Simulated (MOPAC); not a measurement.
Input for MOPAC: AM1 on CH3F (SMILES CF).

```
AM1 1SCF PRECISE CHARGE=0 THREADS=1
CH3F

C      0.21351775 1    -0.16382201 1     0.47183912 1
F      0.64902935 1    -1.24725251 1     1.26612368 1
H     -0.54645090 1    -0.54101360 1    -0.21009106 1
H     -0.19081087 1     0.59437511 1     1.13834234 1
H      1.07625775 1     0.20849371 1    -0.07768059 1
```

Output:

```
*******************************************************************************
 **                                                                           **
 **                              MOPAC v23.2.5                                **
 **                                                                           **
 *******************************************************************************
 ** MOPAC's Digital Object Identifier: https://doi.org/10.5281/zenodo.6511958 **
 **                                                                           **
 ** Please cite the open-source release paper for use of this MOPAC version:  **
 ** J. E. Moussa and J. J. P. Stewart (2026)                                  **
 ** MOPAC: An open-source semiempirical molecular orbital program             **
 ** J. Open Source Softw., 11(119), 8025, https://doi.org/10.21105/joss.08025 **
 *******************************************************************************

                              AM1 CALCULATION RESULTS

 *******************************************************************************
 *  AM1        - The AM1 Hamiltonian to be used
 *
 *
 *
 *                 CHARGE ON SYSTEM = 0
 *
 *
 *
 *  PRECISE    - TIGHTER CRITERIA TO BE USED
 *  1SCF       - DO 1 SCF AND THEN STOP
 *  THREADS=1  - MULTI-THREADING NOT USED
 *  T=         - A TIME OF 172800.0 SECONDS REQUESTED
 *  DUMP=N     - RESTART FILE WRITTEN EVERY 7200.0 SECONDS REQUESTED
 *******************************************************************************
AM1 1SCF PRECISE CHARGE=0 THREADS=1
 CH3F

   ATOM   CHEMICAL          X               Y               Z
  NUMBER   SYMBOL      (ANGSTROMS)     (ANGSTROMS)     (ANGSTROMS)

     1       C          0.21351775  *  -0.16382201  *   0.47183912  *
     2       F          0.64902935  *  -1.24725251  *   1.26612368  *
     3       H         -0.54645090  *  -0.54101360  *  -0.21009106  *
     4       H         -0.19081087  *   0.59437511  *   1.13834234  *
     5       H          1.07625775  *   0.20849371  *  -0.07768059  *



          CARTESIAN COORDINATES

    NO.       ATOM           X           Y           Z

     1         C          0.2135     -0.1638      0.4718
     2         F          0.6490     -1.2473      1.2661
     3         H         -0.5465     -0.5410     -0.2101
     4         H         -0.1908      0.5944      1.1383
     5         H          1.0763      0.2085     -0.0777

  H: (AM1): M.J.S. DEWAR ET AL, J. AM. CHEM. SOC. 107 3902-3909 (1985)
  C: (AM1): M.J.S. DEWAR ET AL, J. AM. CHEM. SOC. 107 3902-3909 (1985)
  F: (AM1): M.J.S. DEWAR AND E. G. ZOEBISCH, THEOCHEM, 180, 1 (1988).

           Empirical Formula: C H3 F  =     5 atoms



      MOLECULAR POINT GROUP   :   C3v


      RHF CALCULATION, NO. OF DOUBLY OCCUPIED LEVELS = 7


 -------------------------------------------------------------------------------
 AM1 1SCF PRECISE CHARGE=0 THREADS=1
 CH3F



     1SCF WAS SPECIFIED, SO BFGS WAS NOT USED
     SCF FIELD WAS ACHIEVED


                              AM1 CALCULATION
                                                       MOPAC v23.2.5 Linux




          FINAL HEAT OF FORMATION =        -58.98773 KCAL/MOL =    -246.80468 KJ/MOL


          COSMO AREA              =         64.44 SQUARE ANGSTROMS
          COSMO VOLUME            =         45.70 CUBIC ANGSTROMS

          IONIZATION POTENTIAL    =         12.270343 EV
          HOMO LUMO ENERGIES (EV) =        -12.270  3.964
          NO. OF FILLED LEVELS    =          7
          MOLECULAR WEIGHT        =         34.0331         POINT GROUP:  C3v

          MOLECULAR DIMENSIONS (Angstroms)

            Atom       Atom       Distance
            H     4    F     2     2.02812
            H     3    H     5     1.79234
            H     3    F     2     1.33887


          SCF CALCULATIONS        =          1





   ATOM   CHEMICAL          X               Y               Z
  NUMBER   SYMBOL      (ANGSTROMS)     (ANGSTROMS)     (ANGSTROMS)

     1       C          0.21351775  *  -0.16382201  *   0.47183912  *
     2       F          0.64902935  *  -1.24725251  *   1.26612368  *
     3       H         -0.54645090  *  -0.54101360  *  -0.21009106  *
     4       H         -0.19081087  *   0.59437511  *   1.13834234  *
     5       H          1.07625775  *   0.20849371  *  -0.07768059  *

                             CARTESIAN COORDINATES

   1    C        0.213517750    -0.163822010     0.471839120
   2    F        0.649029350    -1.247252510     1.266123680
   3    H       -0.546450900    -0.541013600    -0.210091060
   4    H       -0.190810870     0.594375110     1.138342340
   5    H        1.076257750     0.208493710    -0.077680590


           Empirical Formula: C H3 F  =     5 atoms



      MOLECULAR POINT GROUP   :   C3v


                  EIGENVALUES
 -48.15199 -28.27819 -16.51678 -16.49830 -16.18645 -12.28734 -12.27034   3.96448
   3.98308   3.99666   4.47235


              NET ATOMIC CHARGES AND DIPOLE CONTRIBUTIONS

  ATOM NO.   TYPE          CHARGE      No. of ELECS.   s-Pop       p-Pop
    1          C          -0.038454        4.0385     1.22448     2.81398
    2          F          -0.192652        7.1927     1.93115     5.26150
    3          H           0.076669        0.9233     0.92333
    4          H           0.077797        0.9222     0.92220
    5          H           0.076640        0.9234     0.92336
 DIPOLE           X         Y         Z       TOTAL
 POINT-CHG.    -0.516     1.284    -0.939     1.673
 HYBRID        -0.010     0.026    -0.022     0.036
 SUM           -0.527     1.310    -0.962     1.708


          ATOMIC ORBITAL ELECTRON POPULATIONS

     Atom    s        px        py        pz
    1  C   1.22448   0.99805   0.87437   0.94156
    2  F   1.93115   1.91708   1.57863   1.76579
    3  H   0.92333
    4  H   0.92220
    5  H   0.92336

 **********************
 *                    *
 * JOB ENDED NORMALLY *
 *                    *
 **********************




 == MOPAC DONE ==
```

The run finished.

Cost: about 0.03 core-seconds (a rough figure).
